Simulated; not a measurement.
System: 1T (CdI2-type) ZrS2. Method: r²SCAN+SOC (plane waves, PAW).

Numerical settings: plane-wave cutoff 560 eV, 12×12×6 k mesh (along the axes of the cell as run), Fermi–Dirac smearing 0.01 eV, PAW data made under PBE.

Cell (measured lattice):

```xyz
3
Lattice="3.6620 0.0000 0.0000 -1.8310 3.1714 0.0000 0.0000 0.0000 5.8130" Properties=species:S:1:pos:R:3 pbc="T T T"
Zr     0.0000     0.0000     0.0000
S      0.0000     2.1143     1.4354
S      1.8310     1.0571     4.3776
```

Question: Give the computed band gap and smallest direct gap on the k points sampled.

Answer: 
- band gap: 1.15 eV (indirect)
- smallest direct gap on the k points sampled: 1.78 eV

Measured, for comparison: band gap 1.7 eV (temperature not stated, no zero-point or thermal correction, fundamental, indirect, our sources range from 1.68 to 1.78; as tabulated in Rybak et al. (2022), arXiv:2210.12074). Computed (rounded) less measured: band gap -0.55 eV (-0.53 eV to -0.63 eV over the range).

Note: cell and atoms aren't relaxed at this level (largest force component 0.10 eV/Å, pressure 2.1 GPa).
